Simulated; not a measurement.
**H2O+ (doublet): one geometry, many settings at angle H2–O1–H3 = 157.6°**

What do other methods and options give for H2O+ (doublet) at this geometry, and how long do they take?

Computed with an electronic-structure code, Gaussian basis. Level: the settings change from run to run.

11 further runs of the same task are left out: 3 for a mislabelled method, 5 that didn't finish, 3 set aside as unsound or not needed.

### Step 1. The geometry

The geometry derives from a PBE0/def2-TZVP stationary point (not a proven minimum). One angle is set to the value named; bond lengths are kept.

3 atoms, charge 1, spin multiplicity 2.

Atoms are counted from 1 here; the program's logs count them from 0.

Bond lengths: O1–H2 1.004 Å, O1–H3 1.004 Å. Angles: H2–O1–H3 157.6°.

### Step 2. CISD/cc-pVDZ

in.yaml

```yaml
crystal:
  periodic: [false, false, false]
  atoms:
    - {symbol: O, position_ang: [0.000000, -0.021817, 0.000000]}
    - {symbol: H, position_ang: [0.000000, 0.173157, -0.984689]}
    - {symbol: H, position_ang: [0.000000, 0.173157, 0.984689]}
basis:
  gaussian: {orbitals: cc-pVDZ}
total_charge: 1
magnetization: {spin_polarized: false, initial_magnetization: 1}
correlation: {active_space: {ras: {orbitals: [3, 1, 19], electrons: 7, max_holes: 2, max_particles: 2}, fixed_orbitals: true}}
accuracy: high
scf: {lower_state_search: off}
```

On the command line:

```bash
dft run in.yaml --threads 1 --pin off --events-out ev --progress --plain --max-ram 2393MiB
```

Output:

```text
Functional definition: HF
  name "HF"
  cite "Fock, Z. Phys. 61, 126 (1930) doi:10.1007/BF01340294"
  parent pbe
  exchange = exact_x
  correlation = 0
these checks for a lower state are left out or cut short: stability, starts, cluster_reference, orbital_swaps, neighbouring_geometries, increment
423 factors; integrals over basis functions are off by at most 3.3e-9 eV
mean field evaluation 1: about -2055.2852 eV, gradient 3.3e1 eV
mean field evaluation 2: about -2055.2842 eV, gradient 3.3e1 eV
mean field evaluation 4: about -2057.2244 eV, gradient 1.3e0 eV
mean field evaluation 8: about -2057.2298 eV, gradient 2.6e-4 eV
mean field -2057.22977038 eV, -75.6017996210 hartree, gradient 9.1e-9 eV, S^2 0.750000; 0 other end points of the search recorded, 0 dependent functions left out
reference -2057.22977038 eV, -75.6017996210 hartree; 5, 4 occupied and 19, 20 virtual orbitals, 423 factors
state -2061.76948674 eV, -75.7686311200 hartree
Total energy: -2061.76948674 eV, -75.7686311200 hartree
Checks for a lower state left out: stability, starts, cluster_reference, orbital_swaps, neighbouring_geometries, increment
```

Wall time 0.54 s (1 thread of Arm Neoverse V1, shared host).

From the report: 2,505 determinants.

### Step 3. NEVPT4(SD)(1,3)/cc-pVDZ

in.yaml, as its differences from that of step 2:

```diff
@@ -10,4 +10,2 @@
 magnetization: {spin_polarized: false, initial_magnetization: 1}
-correlation: {active_space: {ras: {orbitals: [3, 1, 19], electrons: 7, max_holes: 2, max_particles: 2}, fixed_orbitals: true}}
-accuracy: high
-scf: {lower_state_search: off}
+correlation: {method: fic_nevpt4_sd, electrons: valence, active_space: {window: {electrons: 1, orbitals: 3}}}
```

Same command.

Output (excerpt; [...] marks lines left out):

```text
Functional definition: HF
  name "HF"
  cite "Fock, Z. Phys. 61, 126 (1930) doi:10.1007/BF01340294"
  parent pbe
[...]
215 factors; integrals over basis functions are off by at most 1.5e-3 eV
[...]
mean field -2057.22976773 eV, -75.6017995236 hartree, gradient 6.7e-7 eV, S^2 0.750000; 6 other end points of the search recorded, 0 dependent functions left out
reference -2057.22976773 eV, -75.6017995236 hartree; 5, 4 occupied and 19, 20 virtual orbitals, 215 factors
state -2057.22976773 eV, -75.6017995236 hartree
state -2057.22976773 eV, -75.6017995236 hartree; corrected -2061.92933719 eV, -75.7745055157 hartree
WARN: 2 active orbitals are nearly empty or full. The corrections depend on them more than the energy does, and are more stable in an active space without them
Total energy: -2061.92933719 eV, -75.7745055157 hartree
```

Run time: 0.42 s. Hardware: 1 thread of Arm Neoverse V1, shared host.

From the report: 1 determinant; active occupations 1.00, 0.00, 0.00. The report marks this result as in doubt.

### Step 4. MRCISD+Q(relaxed)(5,7)/cc-pVDZ

in.yaml

```yaml
crystal:
  periodic: [false, false, false]
  atoms:
    - {symbol: O, position_ang: [0.000000, -0.021817, 0.000000]}
    - {symbol: H, position_ang: [0.000000, 0.173157, -0.984689]}
    - {symbol: H, position_ang: [0.000000, 0.173157, 0.984689]}
basis:
  gaussian: {orbitals: cc-pVDZ, fitting: {mean_field: def2-universal-jkfit}}
total_charge: 1
magnetization: {spin_polarized: false, initial_magnetization: 1}
correlation: {method: fic_mrcisd_q_relaxed, electrons: valence, active_space: {window: {electrons: 5, orbitals: 7}, states: [{multiplicity: 2, weights: [1, 1, 1, 0.5]}, {multiplicity: 4, weights: [1]}], root: 2}}
```

Same command.

Output (excerpt; [...] marks lines left out):

```text
Functional definition: HF
  name "HF"
  cite "Fock, Z. Phys. 61, 126 (1930) doi:10.1007/BF01340294"
  parent pbe
[...]
113 factors; integrals over basis functions are off by at most 2.4e-1 eV
[...]
mean field -2057.22932522 eV, -75.6017832615 hartree, gradient 1.7e-6 eV, S^2 0.750000; 6 other end points of the search recorded, 0 dependent functions left out
reference -2057.22932522 eV, -75.6017832615 hartree; 5, 4 occupied and 19, 20 virtual orbitals, 113 factors
state -2058.68466230 eV, -75.6552659130 hartree
state -2058.41902070 eV, -75.6455037642 hartree
state -2050.37995728 eV, -75.3500736324 hartree
state -2047.41555691 eV, -75.2411339285 hartree
contracted CI cycle   1: correlation 0.00000000 eV, 0.0000000000 hartree, residual 2.03e1 eV
contracted CI cycle   2: correlation -3.12212259 eV, -0.1147358889 hartree, residual 3.11e0 eV
[...]
contracted CI cycle   2: correlation -3.07458262 eV, -0.1129888274 hartree, residual 2.77e0 eV
contracted CI cycle   3: correlation -3.14152957 eV, -0.1154490821 hartree, residual 8.00e-1 eV
contracted CI cycle   4: correlation -3.14734913 eV, -0.1156629473 hartree, residual 3.36e-1 eV
contracted CI cycle   5: correlation -3.14851782 eV, -0.1157058957 hartree, residual 1.02e-1 eV
contracted CI cycle   6: correlation -3.14863714 eV, -0.1157102805 hartree, residual 3.27e-2 eV
contracted CI cycle   7: correlation -3.14865123 eV, -0.1157107984 hartree, residual 1.23e-2 eV
contracted CI cycle   8: correlation -3.14865340 eV, -0.1157108782 hartree, residual 5.07e-3 eV
contracted CI cycle   9: correlation -3.14865367 eV, -0.1157108882 hartree, residual 1.49e-3 eV
contracted CI cycle  10: correlation -3.14865370 eV, -0.1157108891 hartree, residual 4.79e-4 eV
state -2049.21385963 eV, -75.3072203342 hartree; corrected -2052.46201344 eV, -75.4265877852 hartree
Total energy: -2053.84484150 eV, -75.4774057791 hartree
```

Run time: 6.5 s. Hardware: 1 thread of Arm Neoverse V1, shared host.

From the report: 186 determinants; active occupations (of the averaged states) 1.76, 1.43, 1.43, 0.34, 0.02, 0.01, 0.01.

### Step 5. CCSDT/def2-SVPD

in.yaml

```yaml
crystal:
  periodic: [false, false, false]
  atoms:
    - {symbol: O, position_ang: [0.000000, -0.021817, 0.000000]}
    - {symbol: H, position_ang: [0.000000, 0.173157, -0.984689]}
    - {symbol: H, position_ang: [0.000000, 0.173157, 0.984689]}
basis:
  gaussian: {orbitals: def2-SVPD, point_charges: [{charge: -1.00, position_ang: [3.894, -0.961, 0.802]}]}
total_charge: 1
magnetization: {spin_polarized: false, initial_magnetization: 1}
hamiltonian: {xc: {name: B3LYP}}
correlation: {method: ccsdt, electrons: outside_noble_gas}
```

Same command.

Output (excerpt; [...] marks lines left out):

```text
Functional definition: B3LYP
  name "B3LYP"
  cite "Stephens, Devlin, Chabalowski & Frisch, J. Phys. Chem. 98, 11623 (1994) doi:10.1021/j100096a001"
  cite "Becke, Phys. Rev. A 38, 3098 (1988) doi:10.1103/PhysRevA.38.3098"
  cite "Lee, Yang & Parr, Phys. Rev. B 37, 785 (1988) doi:10.1103/PhysRevB.37.785"
  cite "Vosko, Wilk & Nusair, Can. J. Phys. 58, 1200 (1980) doi:10.1139/p80-159"
[...]
575 factors; integrals over basis functions are off by at most 1.2e-7 eV
[...]
mean field -2068.40777214 eV, -76.0125836091 hartree, gradient 1.6e-6 eV, S^2 0.750000; 2 other end points of the search recorded, 0 dependent functions left out
[...]
1 core orbitals not correlated: weight in the atoms' cores, before any rotation towards them, 1.000 or more for the frozen orbitals, at most 0.000 for the correlated occupied ones
reference -2058.82387592 eV, -75.6603819191 hartree; 4, 3 occupied and 34, 35 virtual orbitals, 575 factors
second order -4.33476553 eV of doubles, -0.16059732 eV of singles
cycle   1  -4.76499583 eV  change   -2.7e-1 eV  update   3.8e-2
[...]
cycle  20  -4.96364834 eV  change    3.6e-7 eV  update   5.3e-7
Total energy: -2063.78752426 eV, -75.8427926312 hartree
```

It took 9.5 s on 1 thread of Arm Neoverse V1, shared host.

From the report: correlation -4.9636 eV; T1 0.014; largest double amplitude 0.03. The orbitals are Kohn-Sham ones, so correlation energy and T1 don't compare with those on Hartree-Fock orbitals.

### Step 6. The runs in one table

 † marks a result that the program doubts.

```
                                                        level         correlated  functions  energy (eV)    time
                                                 CISD/cc-pVDZ            valence         24   -2061.7695  0.54 s
                                    NEVPT4(SD)(1,3)/cc-pVDZ †            valence         24   -2061.9293  0.42 s
MRCISD+Q(relaxed)(5,7)/cc-pVDZ (excited root 2 of an average)            valence         24   -2053.8448   6.5 s
   CCSDT/def2-SVPD (beside a point charge, on B3LYP orbitals)  outside noble gas         39   -2063.7875   9.5 s
```

### Step 7. Results

| quantity | value |
| --- | --- |
| runs | 4 |
| quickest | NEVPT4(SD)(1,3)/cc-pVDZ †, 0.42 s |
| slowest | CCSDT/def2-SVPD (beside a point charge, on B3LYP orbitals), 9.5 s |

**Reading.** Total energies in different bases, with other cores or another treatment of relativity can't be set against each other. CCSDT/def2-SVPD (beside a point charge, on B3LYP orbitals) took 23 times as long as NEVPT4(SD)(1,3)/cc-pVDZ †; the jobs differ in more than the method.
